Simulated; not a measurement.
# BSiHF+ (triplet): one geometry, many settings

What do other methods and options give for BSiHF+ (triplet) at this geometry, and how long do they take?

Program: an electronic-structure code, Gaussian basis. Level of theory: the settings change from run to run. These are calculated values, not measurements.

25 further runs of the same task are left out: 13 that didn't finish, 12 set aside as unsound or not needed.

## 1. What is computed

The geometry is a PBE0/def2-TZVP stationary point (not a proven minimum) of the parent state, kept for this charge and spin.

4 atoms, charge 1, spin multiplicity 3.

Atoms are counted from 1 here; the program's logs count them from 0.

Bond lengths: B1–Si2 1.844 Å, Si2–F3 1.594 Å, Si2–H4 1.480 Å. Angles: B1–Si2–F3 125.8°, B1–Si2–H4 130.2°, F3–Si2–H4 104.0°.

## 2. MRCISD+Q(6,4)/6-31G

in.yaml

```yaml
crystal:
  periodic: [false, false, false]
  atoms:
    - {symbol: B, position_ang: [0.000000, -0.501036, 1.797314]}
    - {symbol: Si, position_ang: [0.000000, 0.361580, 0.166961]}
    - {symbol: F, position_ang: [0.000000, -0.345292, -1.261620]}
    - {symbol: H, position_ang: [0.000000, 1.807190, -0.149981]}
basis:
  gaussian: {orbitals: 6-31G}
total_charge: 1
magnetization: {spin_polarized: false, initial_magnetization: 2}
correlation: {method: fic_mrcisd_q, electrons: outside_noble_gas, active_space: {window: {electrons: 6, orbitals: 4}, states: [{multiplicity: 3, weights: [1, 0.5]}]}}
```

The run is started by

```
$ dft run in.yaml --threads 1 --pin off --events-out ev --progress --plain --max-ram 2393MiB
```

The log of the run, shortened:

```text
Functional definition: HF
  name "HF"
  cite "Fock, Z. Phys. 61, 126 (1930) doi:10.1007/BF01340294"
  parent pbe
[...]
679 factors; integrals over basis functions are off by at most 1.2e-7 eV
[...]
mean field -11242.15802874 eV, -413.1416873478 hartree, gradient 2.2e-6 eV, S^2 2.000000; 7 other end points of the search recorded, 0 dependent functions left out
reference -11242.15802874 eV, -413.1416873478 hartree; 15, 13 occupied and 18, 20 virtual orbitals, 679 factors
state -11241.95427357 eV, -413.1341994835 hartree
state -11234.92581755 eV, -412.8759084888 hartree
contracted CI cycle   1: correlation 0.00000000 eV, 0.0000000000 hartree, residual 2.24e1 eV
contracted CI cycle   2: correlation -4.98115022 eV, -0.1830538942 hartree, residual 4.03e0 eV
contracted CI cycle   3: correlation -5.26289365 eV, -0.1934077743 hartree, residual 1.47e0 eV
contracted CI cycle   4: correlation -5.29681507 eV, -0.1946543635 hartree, residual 4.24e-1 eV
contracted CI cycle   5: correlation -5.30057482 eV, -0.1947925318 hartree, residual 1.41e-1 eV
contracted CI cycle   6: correlation -5.30093428 eV, -0.1948057415 hartree, residual 5.71e-2 eV
contracted CI cycle   7: correlation -5.30100101 eV, -0.1948081941 hartree, residual 2.10e-2 eV
contracted CI cycle   8: correlation -5.30100897 eV, -0.1948084865 hartree, residual 7.61e-3 eV
contracted CI cycle   9: correlation -5.30101011 eV, -0.1948085283 hartree, residual 2.86e-3 eV
[...]
contracted CI cycle   8: correlation -6.37728803 eV, -0.2343610123 hartree, residual 1.59e-1 eV
contracted CI cycle   9: correlation -6.38174715 eV, -0.2345248822 hartree, residual 5.14e-1 eV
contracted CI cycle  10: correlation -6.36941525 eV, -0.2340716929 hartree, residual 4.53e-1 eV
contracted CI cycle  11: correlation -6.37235690 eV, -0.2341797966 hartree, residual 1.11e-1 eV
contracted CI cycle  12: correlation -6.37263379 eV, -0.2341899723 hartree, residual 4.42e-2 eV
contracted CI cycle  13: correlation -6.37267292 eV, -0.2341914104 hartree, residual 1.63e-2 eV
contracted CI cycle  14: correlation -6.37267935 eV, -0.2341916466 hartree, residual 6.89e-3 eV
contracted CI cycle  15: correlation -6.37268045 eV, -0.2341916871 hartree, residual 3.03e-3 eV
contracted CI cycle  16: correlation -6.37268079 eV, -0.2341916996 hartree, residual 2.12e-3 eV
contracted CI cycle  17: correlation -6.37268117 eV, -0.2341917136 hartree, residual 3.45e-3 eV
contracted CI cycle  18: correlation -6.37268726 eV, -0.2341919372 hartree, residual 3.10e-2 eV
contracted CI cycle  19: correlation -6.37267897 eV, -0.2341916327 hartree, residual 4.57e-3 eV
contracted CI cycle  20: correlation -6.37267937 eV, -0.2341916474 hartree, residual 1.69e-3 eV
contracted CI cycle  21: correlation -6.37267944 eV, -0.2341916498 hartree, residual 6.80e-4 eV
contracted CI cycle  22: correlation -6.37267945 eV, -0.2341916502 hartree, residual 3.14e-4 eV
contracted CI cycle  23: correlation -6.37267945 eV, -0.2341916503 hartree, residual 1.42e-4 eV
state -11234.92581755 eV, -412.8759084888 hartree; corrected -11242.38932696 eV, -413.1501874005 hartree
Total energy: -11245.95755110 eV, -413.2813172193 hartree
```

Wall time 2 s (1 thread of Arm Neoverse V2, shared host).

From the report: 6 determinants; active occupations (of the averaged states) 2.00, 1.67, 1.33, 1.00.

## 3. BCCD(T) on UHF/cc-pVDZ

in.yaml

```yaml
crystal:
  periodic: [false, false, false]
  atoms:
    - {symbol: B, position_ang: [0.000000, -0.501036, 1.797314]}
    - {symbol: Si, position_ang: [0.000000, 0.361580, 0.166961]}
    - {symbol: F, position_ang: [0.000000, -0.345292, -1.261620]}
    - {symbol: H, position_ang: [0.000000, 1.807190, -0.149981]}
basis:
  gaussian: {orbitals: cc-pVDZ}
total_charge: 1
magnetization: {spin_polarized: true, initial_magnetization: 2}
correlation: {method: bccd_t, electrons: outside_noble_gas}
output: {forces: true}
```

Launched as before.

The log of the run, shortened:

```text
Functional definition: HF
  name "HF"
  cite "Fock, Z. Phys. 61, 126 (1930) doi:10.1007/BF01340294"
  parent pbe
[...]
489 factors; integrals over basis functions are off by at most 9.7e-4 eV
[...]
mean field -11245.09144916 eV, -413.2494885597 hartree, gradient 4.0e-6 eV, S^2 2.003840; 7 other end points of the search recorded, 0 dependent functions left out
determinant -11245.09144916 eV, -413.2494885597 hartree, with singles and doubles -11253.67663097 eV, -413.5649881722 hartree
determinant -11244.44989333 eV, -413.2259118181 hartree, with singles and doubles -11252.95800499 eV, -413.5385791543 hartree
determinant -11242.88570540 eV, -413.1684289717 hartree, with singles and doubles -11251.62560298 eV, -413.4896142837 hartree
7 core orbitals not correlated: weight in the atoms' cores, before any rotation towards them, 1.000 or more for the frozen orbitals, at most 0.000 for the correlated occupied ones
reference -11245.09144916 eV, -413.2494885597 hartree; 8, 6 occupied and 36, 38 virtual orbitals, 489 factors
second order -7.90167054 eV of doubles, -0.00000000 eV of singles
cycle   1  -8.56096823 eV  change    2.4e-2 eV  update   1.2e-2
[...]
cycle  16  -8.56197694 eV  change   -6.8e-8 eV  update   2.7e-7
perturbative correction -0.23041602 eV, -0.0084676327 hartree
[...]
Total energy: -11253.88384212 eV, -413.5726030415 hartree
Atom 0 at     0.000000    -0.501036     1.797314 Å, force     0.000000    -1.368753     2.370522 eV/Å
Atom 1 at     0.000000     0.361580     0.166961 Å, force     0.000000     2.225554    -2.580373 eV/Å
Atom 2 at     0.000000    -0.345292    -1.261620 Å, force     0.000000    -0.942113    -0.385035 eV/Å
Atom 3 at     0.000000     1.807190    -0.149981 Å, force    -0.000000     0.085312     0.594886 eV/Å
Dipole moment:     0.000000     0.180648     0.884083 e Å
```

Run time: 9.5 s. Hardware: 1 thread of Arm Neoverse V2, shared host.

From the report: ⟨S²⟩ of the determinant 2.004 (pure triplet: 2.00); correlation -8.7924 eV; largest double amplitude 0.04.

## 4. BCCD(T) on UHF/def2-SVP

in.yaml, as its differences from that of step 3:

```diff
@@ -8,6 +8,6 @@
 basis:
-  gaussian: {orbitals: cc-pVDZ}
+  gaussian: {orbitals: def2-SVP}
 total_charge: 1
 magnetization: {spin_polarized: true, initial_magnetization: 2}
-correlation: {method: bccd_t, electrons: outside_noble_gas}
+correlation: {method: bccd_t, electrons: valence, diis_vectors: 2}
 output: {forces: true}
```

Same command.

The log of the run, shortened:

```text
Functional definition: HF
  name "HF"
  cite "Fock, Z. Phys. 61, 126 (1930) doi:10.1007/BF01340294"
  parent pbe
[...]
489 factors; integrals over basis functions are off by at most 1.1e-3 eV
[...]
mean field -11239.70655374 eV, -413.0515973031 hartree, gradient 2.5e-6 eV, S^2 2.002746; 7 other end points of the search recorded, 0 dependent functions left out
determinant -11239.70655374 eV, -413.0515973031 hartree, with singles and doubles -11248.25165612 eV, -413.3656240238 hartree
determinant -11239.10325542 eV, -413.0294264989 hartree, with singles and doubles -11247.57144565 eV, -413.3406267499 hartree
determinant -11237.60403407 eV, -412.9743311306 hartree, with singles and doubles -11246.26599559 eV, -413.2926523450 hartree
7 core orbitals not correlated: weight in the atoms' cores, before any rotation towards them, 1.000 or more for the frozen orbitals, at most 0.000 for the correlated occupied ones
reference -11239.70655374 eV, -413.0515973031 hartree; 8, 6 occupied and 36, 38 virtual orbitals, 489 factors
second order -7.87117977 eV of doubles, -0.00000000 eV of singles
cycle   1  -8.52188083 eV  change    2.3e-2 eV  update   1.2e-2
[...]
cycle  22  -8.52142558 eV  change    1.0e-7 eV  update   2.9e-7
perturbative correction -0.22275615 eV, -0.0081861375 hartree
[...]
Total energy: -11248.45073547 eV, -413.3729400547 hartree
Atom 0 at     0.000000    -0.501036     1.797314 Å, force    -0.000000    -1.205703     2.048679 eV/Å
Atom 1 at     0.000000     0.361580     0.166961 Å, force     0.000000     1.798194    -3.208882 eV/Å
Atom 2 at     0.000000    -0.345292    -1.261620 Å, force     0.000000    -0.505985     0.522858 eV/Å
Atom 3 at     0.000000     1.807190    -0.149981 Å, force    -0.000000    -0.086506     0.637344 eV/Å
Dipole moment:     0.000000     0.185795     0.885892 e Å
```

It took 10 s on 1 thread of Arm Neoverse V2, shared host.

From the report: ⟨S²⟩ of the determinant 2.003 (pure triplet: 2.00); correlation -8.7442 eV; largest double amplitude 0.04.

## 5. BCCD on ROHF/cc-pVDZ

in.yaml, as its differences from that of step 4:

```diff
@@ -8,6 +8,7 @@
 basis:
-  gaussian: {orbitals: def2-SVP}
+  gaussian: {orbitals: cc-pVDZ}
 total_charge: 1
-magnetization: {spin_polarized: true, initial_magnetization: 2}
-correlation: {method: bccd_t, electrons: valence, diis_vectors: 2}
+magnetization: {spin_polarized: false, initial_magnetization: 2}
+correlation: {method: bccd, electrons: valence, diis_vectors: 4}
+scf: {omitted_lower_state_checks: [cluster_reference]}
 output: {forces: true}
```

The command is unchanged.

The log of the run, shortened:

```text
Functional definition: HF
  name "HF"
  cite "Fock, Z. Phys. 61, 126 (1930) doi:10.1007/BF01340294"
  parent pbe
[...]
489 factors; integrals over basis functions are off by at most 9.7e-4 eV
[...]
mean field -11245.04837963 eV, -413.2479057837 hartree, gradient 2.1e-6 eV, S^2 2.000000; 7 other end points of the search recorded, 0 dependent functions left out
7 core orbitals not correlated: weight in the atoms' cores, before any rotation towards them, 1.000 or more for the frozen orbitals, at most 0.000 for the correlated occupied ones
reference -11245.04837963 eV, -413.2479057837 hartree; 8, 6 occupied and 36, 38 virtual orbitals, 489 factors
second order -7.91399362 eV of doubles, -0.02913032 eV of singles
cycle   1  -8.23088719 eV  change   -2.9e-1 eV  update   9.0e-2
[...]
cycle  23  -8.60479287 eV  change    9.1e-8 eV  update   3.2e-7
[...]
Total energy: -11253.65317249 eV, -413.5641260890 hartree
Atom 0 at     0.000000    -0.501036     1.797314 Å, force    -0.000000    -1.341453     2.303080 eV/Å
Atom 1 at     0.000000     0.361580     0.166961 Å, force     0.000000     2.161582    -2.715766 eV/Å
Atom 2 at     0.000000    -0.345292    -1.261620 Å, force    -0.000000    -0.858073    -0.193660 eV/Å
Atom 3 at     0.000000     1.807190    -0.149981 Å, force    -0.000000     0.037943     0.606346 eV/Å
Dipole moment:    -0.000000     0.187157     0.905973 e Å
Checks for a lower state left out: cluster_reference
```

Run time: 6 s. Hardware: 1 thread of Arm Neoverse V2, shared host.

From the report: correlation -8.6048 eV; largest double amplitude 0.04.

(Continued in part 2 of 2.)
